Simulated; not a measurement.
# CH₄AlN: one molecule under many settings, part 2 of 2

Gaussian basis; the settings change from run to run. The steps go on from the part before.

## 7. SVWN5/6-31G

This run has charge +1, multiplicity 2, atoms shaken by 0.15 Å.

Contents of in.yaml:

```yaml
crystal:
  periodic: [false, false, false]
  atoms:
    - {symbol: C, position_ang: [-1.227131, -0.275032, -0.861115]}
    - {symbol: N, position_ang: [0.099624, -0.059556, -0.290784]}
    - {symbol: Al, position_ang: [1.170706, 0.026578, 0.747936]}
    - {symbol: H, position_ang: [-2.379739, -0.903191, -0.561233]}
    - {symbol: H, position_ang: [-1.233954, 0.375793, -1.633639]}
    - {symbol: H, position_ang: [1.208693, 1.304099, 2.082683]}
    - {symbol: H, position_ang: [2.462758, -0.628422, 0.541980]}
basis:
  gaussian: {orbitals: 6-31G}
total_charge: 1
magnetization: {spin_polarized: true, initial_magnetization: 1}
hamiltonian: {xc: {name: SVWN5}}
output: {forces: true}
```

Command:

```sh
$ dft run in.yaml --threads 2 --pin off --events-out ev --progress --plain --max-ram 4352MiB
```

Log, shortened:

```text
Functional definition: SVWN5
  name "SVWN5"
  cite "Dirac, Proc. Camb. Phil. Soc. 26, 376 (1930) doi:10.1017/S0305004100016108"
  cite "Slater, Phys. Rev. 81, 385 (1951) doi:10.1103/PhysRev.81.385"
  cite "Vosko, Wilk & Nusair, Can. J. Phys. 58, 1200 (1980) doi:10.1139/p80-159"
[...]
528 factors; integrals over basis functions are off by at most 2.5e-4 eV
[...]
mean field -9121.71234590 eV, -335.2167457930 hartree, gradient 4.0e-5 eV, S^2 0.755838; 3 other end points of the search recorded, 0 dependent functions left out
[...]
reference -9121.71238280 eV, -335.2167471492 hartree; 15, 14 occupied and 24, 25 virtual orbitals, 528 factors
Total energy: -9121.71238280 eV, -335.2167471492 hartree
Atom 0 at    -1.227131    -0.275032    -0.861115 Å, force     4.110855    -1.296876     5.552546 eV/Å
Atom 1 at     0.099624    -0.059556    -0.290784 Å, force   -17.702131    -2.809485   -10.269627 eV/Å
Atom 2 at     1.170706     0.026578     0.747936 Å, force     8.229494     2.228468     9.664639 eV/Å
Atom 3 at    -2.379739    -0.903191    -0.561233 Å, force     3.831395     1.659272    -0.221281 eV/Å
Atom 4 at    -1.233954     0.375793    -1.633639 Å, force    -0.815802     1.872481    -4.052915 eV/Å
Atom 5 at     1.208693     1.304099     2.082683 Å, force    -0.174902    -0.777269    -0.478624 eV/Å
Atom 6 at     2.462758    -0.628422     0.541980 Å, force     2.521091    -0.876591    -0.194738 eV/Å
Dipole moment:    -0.392291     0.017210     0.151901 e Å
```

Run time: 1.1 s. Hardware: 2 threads of Arm Neoverse V1, shared host.

Largest force 20.657 eV/Å, ⟨S²⟩ 0.756.

## 8. RPA/x2c-TZVPPall

Set apart from the defaults: atoms shaken by 0.08 Å, a grid of angular degree 47, the search for lower states set to light.

Contents of in.yaml:

```yaml
crystal:
  periodic: [false, false, false]
  atoms:
    - {symbol: C, position_ang: [-1.294601, -0.379230, -0.736255]}
    - {symbol: N, position_ang: [-0.204058, -0.081350, -0.183673]}
    - {symbol: Al, position_ang: [1.250518, 0.284120, 0.693486]}
    - {symbol: H, position_ang: [-1.970852, -0.924980, -0.564027]}
    - {symbol: H, position_ang: [-1.370848, 0.419393, -1.903138]}
    - {symbol: H, position_ang: [1.199615, 1.322314, 1.943498]}
    - {symbol: H, position_ang: [2.542079, -0.747452, 0.546425]}
basis:
  gaussian: {orbitals: x2c-TZVPPall, final_grid: {core_spheres: 20, valence_spheres: 16, degree: 47}}
hamiltonian: {xc: {name: HF}}
correlation: {method: rpa}
scf: {lower_state_search: light}
```

The command is unchanged.

Log:

```text
Functional definition: HF
  name "HF"
  cite "Fock, Z. Phys. 61, 126 (1930) doi:10.1007/BF01340294"
  parent pbe
  exchange = exact_x
  correlation = 0
929 factors; integrals over basis functions are off by at most 9.2e-4 eV
mean field evaluation 1: about -9166.9720 eV, gradient 3.4e1 eV
mean field evaluation 2: about -9166.9763 eV, gradient 3.4e1 eV
mean field evaluation 4: about -9169.7470 eV, gradient 3.6e0 eV
mean field evaluation 8: about -9169.7959 eV, gradient 7.9e-4 eV
mean field -9169.79588546 eV, -336.9837832798 hartree, gradient 3.6e-6 eV, S^2 0.000000; 0 other end points of the search recorded, 0 dependent functions left out
7 core orbitals not correlated: weight in the atoms' cores, before any rotation towards them, 1.000 or more for the frozen orbitals, at most 0.000 for the correlated occupied ones
reference -9169.79588546 eV, -336.9837832798 hartree; 8, 8 occupied and 145, 145 virtual orbitals, 929 factors
Total energy: -9184.60256911 eV, -337.5279188675 hartree
Relativity: scalar
```

Wall time 1.7 s (2 threads of Arm Neoverse V1, shared host).

## 9. wB97/ANO-RCC-VTZP

This run has unrestricted orbitals.

Contents of in.yaml:

```yaml
crystal:
  periodic: [false, false, false]
  atoms:
    - {symbol: C, position_ang: [-1.225957, -0.193116, -0.831600]}
    - {symbol: N, position_ang: [-0.201265, -0.041769, -0.145874]}
    - {symbol: Al, position_ang: [1.241518, 0.173073, 0.817604]}
    - {symbol: H, position_ang: [-2.036361, -0.879542, -0.541079]}
    - {symbol: H, position_ang: [-1.391737, 0.349167, -1.775412]}
    - {symbol: H, position_ang: [1.210180, 1.301304, 1.922718]}
    - {symbol: H, position_ang: [2.464722, -0.777217, 0.507942]}
basis:
  gaussian: {orbitals: ANO-RCC-VTZP}
magnetization: {spin_polarized: true, initial_magnetization: 0}
hamiltonian: {xc: {name: wB97}}
output: {forces: true}
```

The command is unchanged.

Log, shortened:

```text
Functional definition: wB97
  name "wB97"
  cite "Chai & Head-Gordon, J. Chem. Phys. 128, 084106 (2008) doi:10.1063/1.2834918"
  cite "Becke, J. Chem. Phys. 107, 8554 (1997) doi:10.1063/1.475007"
[...]
  # The coefficients of nought are those of the uniform gas.
[...]
      + integral(e_c_pw_opposite_spin*poly(b97_u_opposite, 1, cos1, cos2, cos3, cos4))
1039 factors; their error is unknown
388 factors; integrals over basis functions are off by at most 3.9e-5 eV
[...]
mean field -9202.42821405 eV, -338.1829992366 hartree, gradient 2.7e-5 eV, S^2 0.000000; 0 other end points of the search recorded, 0 dependent functions left out
[...]
reference -9202.42819982 eV, -338.1829987136 hartree; 15, 15 occupied and 135, 135 virtual orbitals, 1039 factors
Total energy: -9202.42819982 eV, -338.1829987136 hartree
Relativity: scalar
Atom 0 at    -1.225957    -0.193116    -0.831600 Å, force    -0.254779    -0.037645    -0.170445 eV/Å
Atom 1 at    -0.201265    -0.041769    -0.145874 Å, force     0.080528     0.011912     0.053844 eV/Å
Atom 2 at     1.241518     0.173073     0.817604 Å, force     0.150721     0.023325     0.099543 eV/Å
Atom 3 at    -2.036361    -0.879542    -0.541079 Å, force     0.037664     0.018585     0.005800 eV/Å
Atom 4 at    -1.391737     0.349167    -1.775412 Å, force     0.022101    -0.009953     0.034290 eV/Å
Atom 5 at     1.210180     1.301304     1.922718 Å, force     0.027619    -0.078671    -0.062973 eV/Å
Atom 6 at     2.464722    -0.777217     0.507942 Å, force    -0.063855     0.072447     0.039942 eV/Å
Dipole moment:    -0.239578    -0.035425    -0.160338 e Å
```

It took 16 s on 2 threads of Arm Neoverse V1, shared host; peak memory 0.39 GiB.

Largest force 0.309 eV/Å, dipole 1.40 D, ⟨S²⟩ 0.000.

## 10. r2SCAN/def2-mTZVPP

Options: unrestricted orbitals, rVV10 dispersion, high accuracy.

Changes to in.yaml since step 9:

```diff
@@ -11,5 +11,6 @@
 basis:
-  gaussian: {orbitals: ANO-RCC-VTZP}
+  gaussian: {orbitals: def2-mTZVPP}
 magnetization: {spin_polarized: true, initial_magnetization: 0}
-hamiltonian: {xc: {name: wB97}}
+hamiltonian: {xc: {name: r2SCAN}, dispersion: rvv10}
+accuracy: high
 output: {forces: true}
```

Launched as before.

Log, shortened:

```text
Functional definition: r2SCAN+rVV10
  name "r2SCAN+rVV10"
  cite "Furness, Kaplan, Ning, Perdew & Sun, J. Phys. Chem. Lett. 11, 8208 (2020) doi:10.1021/acs.jpclett.0c02405"
  cite "Furness, Kaplan, Ning, Perdew & Sun, J. Phys. Chem. Lett. 11, 9248 (2020) doi:10.1021/acs.jpclett.0c03077"
  cite "Vydrov & Van Voorhis, J. Chem. Phys. 133, 244103 (2010) doi:10.1063/1.3521275"
  cite "Sabatini, Gorni & de Gironcoli, Phys. Rev. B 87, 041108(R) (2013) doi:10.1103/PhysRevB.87.041108"
  cite "Ning et al., Phys. Rev. B 106, 075422 (2022) doi:10.1103/PhysRevB.106.075422"
  parent "r2scan"
[...]
1751 factors; integrals over basis functions are off by at most 4.8e-9 eV
[...]
mean field -9185.86704072 eV, -337.5743873420 hartree, gradient 2.4e-8 eV, S^2 0.000000; 0 other end points of the search recorded, 0 dependent functions left out
[...]
reference -9185.86704521 eV, -337.5743875073 hartree; 15, 15 occupied and 70, 70 virtual orbitals, 1751 factors
Total energy: -9185.86704521 eV, -337.5743875073 hartree
Atom 0 at    -1.225957    -0.193116    -0.831600 Å, force    -0.274718    -0.040537    -0.183868 eV/Å
Atom 1 at    -0.201265    -0.041769    -0.145874 Å, force     0.145630     0.021400     0.097597 eV/Å
Atom 2 at     1.241518     0.173073     0.817604 Å, force     0.196930     0.030214     0.130344 eV/Å
Atom 3 at    -2.036361    -0.879542    -0.541079 Å, force    -0.036741    -0.032092     0.014301 eV/Å
Atom 4 at    -1.391737     0.349167    -1.775412 Å, force    -0.007165     0.025396    -0.043557 eV/Å
Atom 5 at     1.210180     1.301304     1.922718 Å, force    -0.011518    -0.002725    -0.007809 eV/Å
Atom 6 at     2.464722    -0.777217     0.507942 Å, force    -0.012418    -0.001656    -0.007008 eV/Å
Dipole moment:    -0.252826    -0.037398    -0.169174 e Å
```

It took 24 s on 2 threads of Arm Neoverse V1, shared host; peak memory 0.38 GiB.

Largest force 0.333 eV/Å, dipole 1.47 D, ⟨S²⟩ 0.000.

## 11. The runs in one table

```
             level  charge  multiplicity               geometry  functions  energy (eV)    time
    LC-wPBE/STO-3G      -1             2  relaxed, point charge         23    -9067.236  0.95 s
 PBE0-DH/def2-TZVP       0             1                relaxed        123    -9182.745   4.7 s
          HF/6-31G       0             1                 shaken         39    -9164.818  0.35 s
    PBE/def2-TZVPP       0             1                 shaken        160    -9182.676   1.3 s
  PBEsol/6-31++G**       0             1                relaxed         85    -9157.244   2.8 s
       SVWN5/6-31G       1             2                 shaken         39    -9121.712   1.1 s
  RPA/x2c-TZVPPall       0             1                 shaken        160    -9184.603   1.7 s
 wB97/ANO-RCC-VTZP       0             1                relaxed        150    -9202.428    16 s
r2SCAN/def2-mTZVPP       0             1                relaxed         85    -9185.867    24 s
```

## 12. Summary of results

The summary covers parts 1 to 2.

```
                                         quantity                     value
                                             runs                         9
                                         quickest          HF/6-31G, 0.35 s
                                          slowest  r2SCAN/def2-mTZVPP, 24 s
spread of total energies, same state and geometry                   45.2 eV
                  dipole, same state and geometry            1.40 to 1.51 D
```

In words: r2SCAN/def2-mTZVPP took 69 times as long as HF/6-31G. The jobs differ in tasks and options as well as level. The totals spread over 45 eV; they can't be compared across methods or bases. Some of these runs are scalar-relativistic and others not, which shifts the totals of all-electron atoms past neon by eV; core potentials, where a basis has them, take the core out of the total altogether. At the PBE0-D4/def2-TZVP geometry and in the same state, runs without warnings or point charges leave forces up to 0.86 eV/Å (PBEsol/6-31++G**), against 17.9 eV/Å where the atoms were moved. At that geometry and state the dipole changes by 8 % between the lowest and highest value.
